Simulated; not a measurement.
In PBEsol in a plane-wave PAW code, CuCl in the zinc blende structure (F-43m) relaxes to a = 5.290 Å. Cu has 4 nearest neighbours from 2.29 Å (tetrahedral); Cl has 4 nearest neighbours from 2.29 Å (tetrahedral). Its formation energy from the elements is -0.37 eV/atom, with no fitted shifts.

The Kohn–Sham gap is 0.55 eV (direct). The valence maximum lies at Γ and the conduction minimum at Γ. HSE06 on the same cell gives 2.46 eV. Electrons at the band edge weigh 0.20 mₑ (isotropic).

The bulk modulus is 62.7 GPa. The relaxed-ion elastic constants in GPa are C11 = 71.2, C12 = 58.5, C44 = 15.9. The elastic constants imply a Debye temperature near 201 K. Perturbation theory gives ε∞ = 5.59. Born charges are Cu +1.05, Cl -1.05 e.

Measured, for comparison: gap (eV) 3.39 [0 K or low temperature; 2 K; as given in arXiv:1206.3780] against 0.55; HSE06 2.46; a (Å) 5.409 [0 K or low temperature; extrapolated to low temperature; as given in arXiv:1206.3780] against 5.290; B₀ (GPa) 38.1 [temperature not stated; as given in Abhijith M. Gopakumar, M. K. Gupta, R. Mittal et al., Physical Chemistry Chemical Physics (2017), arXiv:1612.07068] against 62.7. The calculation is for a static lattice.

The cell was relaxed with PBEsol under the symmetry of its start. The run is not spin-polarised. The references are the lowest solids computed at this level, not always the standard phases (solids in place of the gases).

Potentials: the later of the program's two PAW sets.
